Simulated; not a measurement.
# C₂HSi (doublet): one geometry, many settings at a displaced geometry (v1), part 2 of 2

Gaussian basis; the settings change from run to run.

## (7) BCCD(T) on ROHF/cc-pVDZ

File in.yaml:

```yaml
crystal:
  periodic: [false, false, false]
  atoms:
    - {symbol: C, position_ang: [-0.023677, -0.008510, 1.950961]}
    - {symbol: C, position_ang: [-0.024510, 0.099698, 0.668763]}
    - {symbol: Si, position_ang: [0.023454, -0.077427, -1.051731]}
    - {symbol: H, position_ang: [-0.079323, 1.070846, -1.911161]}
basis:
  gaussian: {orbitals: cc-pVDZ, point_charges: [{charge: 1.00, position_ang: [3.993, -0.442, 0.931]}]}
magnetization: {spin_polarized: false, initial_magnetization: 1}
correlation: {method: bccd_t, electrons: outside_noble_gas}
accuracy: high
scf: {omitted_lower_state_checks: [cluster_reference]}
```

Command:

```sh
$ dft run in.yaml --threads 1 --pin off --events-out ev --progress --plain --max-ram 2393MiB
```

Output:

```text
Functional definition: HF
  name "HF"
  cite "Fock, Z. Phys. 61, 126 (1930) doi:10.1007/BF01340294"
  parent pbe
  exchange = exact_x
  correlation = 0
these checks for a lower state are left out or cut short: cluster_reference
1056 factors; integrals over basis functions are off by at most 3.5e-9 eV
mean field evaluation 1: about -9929.9194 eV, gradient 2.7e1 eV
mean field evaluation 2: about -9929.9287 eV, gradient 2.7e1 eV
mean field evaluation 4: about -9933.2886 eV, gradient 4.0e0 eV
mean field evaluation 8: about -9933.5261 eV, gradient 6.5e-1 eV
mean field evaluation 16: about -9933.5412 eV, gradient 2.1e-6 eV
mean field evaluation 32: about -9933.3200 eV, gradient 1.1e0 eV
mean field evaluation 64: about -9932.5542 eV, gradient 2.6e0 eV
mean field -9933.54116471 eV, -365.0509046071 hartree, gradient 5.1e-8 eV, S^2 0.750000; 8 other end points of the search recorded, 0 dependent functions left out
7 core orbitals not correlated: weight in the atoms' cores, before any rotation towards them, 1.000 or more for the frozen orbitals, at most 0.000 for the correlated occupied ones
reference -9933.54116471 eV, -365.0509046071 hartree; 7, 6 occupied and 37, 38 virtual orbitals, 1056 factors
second order -8.36433448 eV of doubles, -0.04577355 eV of singles
cycle   1  -8.59297693 eV  change   -1.8e-1 eV  update   1.2e-1
cycle   2  -8.96140494 eV  change   -3.7e-1 eV  update   4.5e-2
cycle   3  -9.07824597 eV  change   -1.2e-1 eV  update   3.0e-2
cycle   4  -9.08317076 eV  change   -4.9e-3 eV  update   1.6e-2
cycle   5  -9.07520171 eV  change    8.0e-3 eV  update   1.1e-2
cycle   6  -9.07917862 eV  change   -4.0e-3 eV  update   7.4e-3
cycle   7  -9.07660754 eV  change    2.6e-3 eV  update   4.7e-3
cycle   8  -9.07705077 eV  change   -4.4e-4 eV  update   2.6e-3
cycle   9  -9.07659353 eV  change    4.6e-4 eV  update   1.5e-3
cycle  10  -9.07578253 eV  change    8.1e-4 eV  update   8.1e-4
cycle  11  -9.07590949 eV  change   -1.3e-4 eV  update   4.9e-4
cycle  12  -9.07583707 eV  change    7.2e-5 eV  update   2.8e-4
cycle  13  -9.07588344 eV  change   -4.6e-5 eV  update   1.8e-4
cycle  14  -9.07599323 eV  change   -1.1e-4 eV  update   1.1e-4
cycle  15  -9.07593559 eV  change    5.8e-5 eV  update   6.6e-5
cycle  16  -9.07591901 eV  change    1.7e-5 eV  update   3.6e-5
cycle  17  -9.07592988 eV  change   -1.1e-5 eV  update   2.2e-5
cycle  18  -9.07592422 eV  change    5.7e-6 eV  update   1.4e-5
cycle  19  -9.07593025 eV  change   -6.0e-6 eV  update   9.5e-6
cycle  20  -9.07593119 eV  change   -9.4e-7 eV  update   6.3e-6
cycle  21  -9.07592842 eV  change    2.8e-6 eV  update   3.5e-6
cycle  22  -9.07592728 eV  change    1.1e-6 eV  update   2.3e-6
cycle  23  -9.07592665 eV  change    6.2e-7 eV  update   1.1e-6
cycle  24  -9.07592669 eV  change   -3.5e-8 eV  update   5.8e-7
cycle  25  -9.07592690 eV  change   -2.1e-7 eV  update   3.2e-7
cycle  26  -9.07592697 eV  change   -7.7e-8 eV  update   2.1e-7
cycle  27  -9.07592693 eV  change    4.7e-8 eV  update   1.4e-7
cycle  28  -9.07592699 eV  change   -6.1e-8 eV  update   1.1e-7
cycle  29  -9.07592694 eV  change    5.2e-8 eV  update   8.0e-8
cycle  30  -9.07592693 eV  change    5.9e-9 eV  update   6.5e-8
cycle  31  -9.07592696 eV  change   -2.8e-8 eV  update   4.9e-8
cycle  32  -9.07592641 eV  change    5.4e-7 eV  update   1.8e-7
cycle  33  -9.07592652 eV  change   -1.1e-7 eV  update   6.5e-8
cycle  34  -9.07592645 eV  change    7.0e-8 eV  update   3.2e-8
cycle  35  -9.07592645 eV  change    2.0e-9 eV  update   1.9e-8
cycle  36  -9.07592646 eV  change   -7.7e-9 eV  update   1.2e-8
cycle  37  -9.07592646 eV  change    2.8e-9 eV  update   7.9e-9
cycle  38  -9.07592646 eV  change    1.1e-9 eV  update   4.7e-9
cycle  39  -9.07592645 eV  change   7.5e-10 eV  update   2.8e-9
cycle  40  -9.07592645 eV  change   7.9e-10 eV  update   1.7e-9
cycle  41  -9.07592645 eV  change  -1.5e-10 eV  update   1.1e-9
perturbative correction -0.60572403 eV, -0.0222599476 hartree
Total energy: -9943.22281520 eV, -365.4066987000 hartree
Checks for a lower state left out: cluster_reference
```

Wall time 8.5 s (1 thread of Intel Xeon Platinum 8488C, shared host); peak memory 0.29 GiB.

From the report: correlation -9.6817 eV; largest double amplitude 0.08.

## (8) HF/cc-pVDZ

File in.yaml:

```yaml
crystal:
  periodic: [false, false, false]
  atoms:
    - {symbol: C, position_ang: [-0.023677, -0.008510, 1.950961]}
    - {symbol: C, position_ang: [-0.024510, 0.099698, 0.668763]}
    - {symbol: Si, position_ang: [0.023454, -0.077427, -1.051731]}
    - {symbol: H, position_ang: [-0.079323, 1.070846, -1.911161]}
basis:
  gaussian: {orbitals: cc-pVDZ}
magnetization: {spin_polarized: false, initial_magnetization: 1}
hamiltonian: {xc: hf}
accuracy: high
output: {orbitals: {seedname: orbitals}}
```

Launched as before.

Output:

```text
Functional definition: HF
  name "HF"
  cite "Fock, Z. Phys. 61, 126 (1930) doi:10.1007/BF01340294"
  parent pbe
  exchange = exact_x
  correlation = 0
1056 factors; integrals over basis functions are off by at most 3.5e-9 eV
mean field evaluation 1: about -9929.9157 eV, gradient 2.7e1 eV
mean field evaluation 2: about -9929.9248 eV, gradient 2.7e1 eV
mean field evaluation 4: about -9933.1314 eV, gradient 3.8e0 eV
mean field evaluation 8: about -9933.3461 eV, gradient 7.6e-1 eV
mean field evaluation 16: about -9933.3706 eV, gradient 2.3e-8 eV
mean field evaluation 32: about -9930.7342 eV, gradient 6.7e0 eV
mean field evaluation 64: about -9932.3237 eV, gradient 2.9e0 eV
mean field evaluation 96: about -9931.2794 eV, gradient 1.9e0 eV
mean field evaluation 128: about -9933.1199 eV, gradient 3.8e0 eV
mean field -9933.37059843 eV, -365.0446364120 hartree, gradient 2.1e-8 eV, S^2 0.750000; 0 other end points of the search recorded, 0 dependent functions left out
reference -9933.37059843 eV, -365.0446364120 hartree; 14, 13 occupied and 37, 38 virtual orbitals, 1056 factors
Total energy: -9933.37059843 eV, -365.0446364120 hartree
```

Run time: 1.3 s. Hardware: 1 thread of Intel Xeon Platinum 8488C, shared host.

## (9) CCSDT(Q)/B on ROHF/6-31G

in.yaml: that of step 8 with these lines changed.

```diff
@@ -8,6 +8,5 @@
 basis:
-  gaussian: {orbitals: cc-pVDZ}
+  gaussian: {orbitals: 6-31G}
 magnetization: {spin_polarized: false, initial_magnetization: 1}
-hamiltonian: {xc: hf}
-accuracy: high
-output: {orbitals: {seedname: orbitals}}
+correlation: {method: ccsdt_q_b, electrons: outside_noble_gas}
+scf: {omitted_lower_state_checks: [cluster_reference]}
```

The command is unchanged.

Output:

```text
Functional definition: HF
  name "HF"
  cite "Fock, Z. Phys. 61, 126 (1930) doi:10.1007/BF01340294"
  parent pbe
  exchange = exact_x
  correlation = 0
these checks for a lower state are left out or cut short: cluster_reference
726 factors; integrals over basis functions are off by at most 5.5e-8 eV
mean field evaluation 1: about -9928.3813 eV, gradient 2.3e1 eV
mean field evaluation 2: about -9928.3912 eV, gradient 2.3e1 eV
mean field evaluation 4: about -9930.9306 eV, gradient 3.2e0 eV
mean field evaluation 8: about -9931.0696 eV, gradient 5.6e-1 eV
mean field evaluation 16: about -9930.8462 eV, gradient 1.9e0 eV
mean field evaluation 32: about -9931.0830 eV, gradient 3.2e-1 eV
mean field evaluation 64: about -9930.9213 eV, gradient 3.2e0 eV
mean field -9931.08810724 eV, -364.9607564076 hartree, gradient 6.0e-6 eV, S^2 0.750000; 7 other end points of the search recorded, 0 dependent functions left out
7 core orbitals not correlated: weight in the atoms' cores, before any rotation towards them, 1.000 or more for the frozen orbitals, at most 0.000 for the correlated occupied ones
reference -9931.08810724 eV, -364.9607564076 hartree; 7, 6 occupied and 19, 20 virtual orbitals, 726 factors
second order -5.67274814 eV of doubles, -0.03246722 eV of singles
cycle   1  -5.71213245 eV  change   -5.6e-3 eV  update   1.4e-1
cycle   2  -6.20183867 eV  change   -4.9e-1 eV  update   8.6e-2
cycle   3  -6.65630842 eV  change   -4.5e-1 eV  update   4.2e-2
cycle   4  -6.65134518 eV  change    5.0e-3 eV  update   1.7e-2
cycle   5  -6.65267486 eV  change   -1.3e-3 eV  update   1.4e-2
cycle   6  -6.66076707 eV  change   -8.1e-3 eV  update   8.0e-3
cycle   7  -6.67070595 eV  change   -9.9e-3 eV  update   6.3e-3
cycle   8  -6.67024537 eV  change    4.6e-4 eV  update   4.5e-3
cycle   9  -6.67028210 eV  change   -3.7e-5 eV  update   3.9e-3
cycle  10  -6.67355564 eV  change   -3.3e-3 eV  update   2.7e-3
cycle  11  -6.67635766 eV  change   -2.8e-3 eV  update   2.2e-3
cycle  12  -6.67637012 eV  change   -1.2e-5 eV  update   1.6e-3
cycle  13  -6.67698703 eV  change   -6.2e-4 eV  update   1.0e-3
cycle  14  -6.67608354 eV  change    9.0e-4 eV  update   6.0e-4
cycle  15  -6.67576939 eV  change    3.1e-4 eV  update   3.8e-4
cycle  16  -6.67625636 eV  change   -4.9e-4 eV  update   2.6e-4
cycle  17  -6.67638412 eV  change   -1.3e-4 eV  update   1.6e-4
cycle  18  -6.67652961 eV  change   -1.5e-4 eV  update   1.1e-4
cycle  19  -6.67659891 eV  change   -6.9e-5 eV  update   8.4e-5
cycle  20  -6.67659773 eV  change    1.2e-6 eV  update   4.9e-5
cycle  21  -6.67659107 eV  change    6.7e-6 eV  update   3.4e-5
cycle  22  -6.67662494 eV  change   -3.4e-5 eV  update   2.2e-5
cycle  23  -6.67664863 eV  change   -2.4e-5 eV  update   1.6e-5
cycle  24  -6.67664987 eV  change   -1.2e-6 eV  update   1.1e-5
cycle  25  -6.67665786 eV  change   -8.0e-6 eV  update   7.0e-6
cycle  26  -6.67665510 eV  change    2.8e-6 eV  update   4.0e-6
cycle  27  -6.67665361 eV  change    1.5e-6 eV  update   2.1e-6
cycle  28  -6.67665479 eV  change   -1.2e-6 eV  update   1.4e-6
cycle  29  -6.67665523 eV  change   -4.5e-7 eV  update   7.8e-7
perturbative correction -0.02987133 eV, -0.0010977513 hartree
Total energy: -9937.79463380 eV, -365.2072167131 hartree
Checks for a lower state left out: cluster_reference
```

Wall time 14 s (1 thread of Intel Xeon Platinum 8488C, shared host); peak memory 0.28 GiB.

From the report: correlation -6.7065 eV; T1 0.043; largest double amplitude 0.13.

## (10) CCSD/def2-SVP

in.yaml: that of step 9 with these lines changed.

```diff
@@ -8,5 +8,5 @@
 basis:
-  gaussian: {orbitals: 6-31G}
+  gaussian: {orbitals: def2-SVP}
 magnetization: {spin_polarized: false, initial_magnetization: 1}
-correlation: {method: ccsdt_q_b, electrons: outside_noble_gas}
-scf: {omitted_lower_state_checks: [cluster_reference]}
+hamiltonian: {xc: {name: B3LYP}}
+correlation: {method: ccsd, electrons: outside_noble_gas, diis_vectors: 12}
```

Launched as before.

Output:

```text
Functional definition: B3LYP
  name "B3LYP"
  cite "Stephens, Devlin, Chabalowski & Frisch, J. Phys. Chem. 98, 11623 (1994) doi:10.1021/j100096a001"
  cite "Becke, Phys. Rev. A 38, 3098 (1988) doi:10.1103/PhysRevA.38.3098"
  cite "Lee, Yang & Parr, Phys. Rev. B 37, 785 (1988) doi:10.1103/PhysRevB.37.785"
  cite "Vosko, Wilk & Nusair, Can. J. Phys. 58, 1200 (1980) doi:10.1139/p80-159"
  parameter a0 = 0.2
  parameter ax = 0.72
  parameter ac = 0.81
  exchange = (1 - a0 - ax)*slater_x + ax*b88_x + a0*exact_x
  correlation = (1 - ac)*vwn_rpa_c + ac*lyp_c
508 factors; integrals over basis functions are off by at most 1.3e-3 eV
mean field evaluation 1: about -9949.4881 eV, gradient 4.6e1 eV
mean field evaluation 2: about -9949.5837 eV, gradient 4.6e1 eV
mean field evaluation 4: about -9956.7138 eV, gradient 2.1e1 eV
mean field evaluation 8: about -9958.0518 eV, gradient 5.6e-1 eV
mean field evaluation 16: about -9958.0609 eV, gradient 2.2e-3 eV
mean field evaluation 32: about -9943.0933 eV, gradient 2.0e1 eV
mean field evaluation 64: about -9957.3450 eV, gradient 1.2e1 eV
mean field -9958.06092986 eV, -365.9519893562 hartree, gradient 1.5e-6 eV, S^2 0.750000; 4 other end points of the search recorded, 0 dependent functions left out
mean field evaluation 96: about -9929.2074 eV, gradient 2.9e-1 eV
mean field evaluation 128: about -9925.7800 eV, gradient 8.1e0 eV
mean field evaluation 160: about -9929.1976 eV, gradient 3.5e-1 eV
7 core orbitals not correlated: weight in the atoms' cores, before any rotation towards them, 1.000 or more for the frozen orbitals, at most 0.000 for the correlated occupied ones
reference -9928.40640013 eV, -364.8622054892 hartree; 7, 6 occupied and 37, 38 virtual orbitals, 508 factors
second order -9.12372433 eV of doubles, -0.45461361 eV of singles
cycle   1  -8.93061888 eV  change    6.4e-1 eV  update   1.4e-1
cycle   2  -9.39974846 eV  change   -4.7e-1 eV  update   5.8e-2
cycle   3  -9.51082032 eV  change   -1.1e-1 eV  update   1.7e-2
cycle   4  -9.52041030 eV  change   -9.6e-3 eV  update   7.3e-3
cycle   5  -9.52112230 eV  change   -7.1e-4 eV  update   4.5e-3
cycle   6  -9.52160491 eV  change   -4.8e-4 eV  update   2.9e-3
cycle   7  -9.52115463 eV  change    4.5e-4 eV  update   1.8e-3
cycle   8  -9.52163042 eV  change   -4.8e-4 eV  update   9.0e-4
cycle   9  -9.52164350 eV  change   -1.3e-5 eV  update   5.1e-4
cycle  10  -9.52137258 eV  change    2.7e-4 eV  update   3.5e-4
cycle  11  -9.52140983 eV  change   -3.7e-5 eV  update   1.9e-4
cycle  12  -9.52145080 eV  change   -4.1e-5 eV  update   1.3e-4
cycle  13  -9.52139381 eV  change    5.7e-5 eV  update   8.2e-5
cycle  14  -9.52139479 eV  change   -9.8e-7 eV  update   5.1e-5
cycle  15  -9.52140780 eV  change   -1.3e-5 eV  update   2.4e-5
cycle  16  -9.52139392 eV  change    1.4e-5 eV  update   9.9e-6
Total energy: -9937.92779405 eV, -365.2121102621 hartree
```

Run time: 6.5 s. Hardware: 1 thread of Intel Xeon Platinum 8488C, shared host.

From the report: correlation -9.5214 eV; T1 0.023; largest double amplitude 0.08. The orbitals are Kohn-Sham ones, so correlation energy and T1 don't compare with those on Hartree-Fock orbitals.

## (11) The runs in one table

 † marks a result that the program doubts.

| level | correlated | functions | energy (eV) | time |
| --- | --- | --- | --- | --- |
| CCSD on ROHF/cc-pVDZ | outside noble gas | 51 | -9942.5077 | 7.5 s |
| MP2 on UHF/STO-3G | outside noble gas | 20 | -9818.7632 | 0.84 s |
| CISDT/STO-3G | outside noble gas | 20 | -9820.7122 | 2.5 s |
| CCSD(T) on UHF/cc-pVDZ | outside noble gas | 51 | -9943.0390 | 18 s |
| BCCD on UHF/cc-pVDZ † | outside noble gas | 51 | -9942.4788 | 19 s |
| BCCD(T) on ROHF/cc-pVDZ (beside a point charge) | outside noble gas | 51 | -9943.2228 | 8.5 s |
| HF/cc-pVDZ |  | 51 | -9933.3706 | 1.3 s |
| CCSDT(Q)/B on ROHF/6-31G | outside noble gas | 33 | -9937.7946 | 14 s |
| CCSD/def2-SVP (on B3LYP orbitals) | outside noble gas | 51 | -9937.9278 | 6.5 s |

## (12) Results

What follows sums up all 2 parts.

```
quantity                        value
    runs                            9
quickest    MP2 on UHF/STO-3G, 0.84 s
 slowest  BCCD on UHF/cc-pVDZ †, 19 s
```

What this shows: Total energies in different bases, with other cores or another treatment of relativity can't be set against each other. BCCD on UHF/cc-pVDZ † took 22 times as long as MP2 on UHF/STO-3G; the jobs differ in more than the method.
